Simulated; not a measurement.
A calculation on zinc-blende CdTe returned lattice constant a 6.673 Å, bulk modulus 34.7 GPa.

For reference: lattice constant a 6.48 Å (measured, room temperature, no zero-point or thermal correction; as tabulated in Lucero et al. (2012), arXiv:1111.4515); bulk modulus 43.7 GPa (measured, room temperature, not corrected to a static lattice, our sources range from 42.0 to 43.7; as tabulated in Elmahjoubi et al. (2023), arXiv:2303.01780).

Task: Which level of theory produced these numbers?
A) r²SCAN+SOC
B) PBEsol-D3(BJ)
C) B3LYP (VWN-RPA form)
D) Hartree–Fock

Result: C, B3LYP (VWN-RPA form)

The others give: Hartree–Fock 6.752 Å, 36.9 GPa; r²SCAN+SOC 6.558 Å, 40.1 GPa; PBEsol-D3(BJ) 6.409 Å, 46.2 GPa.

Unless a cell is named, each level is at its own relaxed cell (B3LYP (VWN-RPA form) 37.14, Hartree–Fock 38.48, PBEsol-D3(BJ) 32.90, r²SCAN+SOC 35.25 Å³/atom).

Caveats: Hartree–Fock's cell is over a tenth larger in volume than the measured one, in the same zinc-blende phase: the level's own overestimate. The program's density-functional and Hartree–Fock values are scalar-relativistic unless marked +SOC, with PAW data made under PBE.
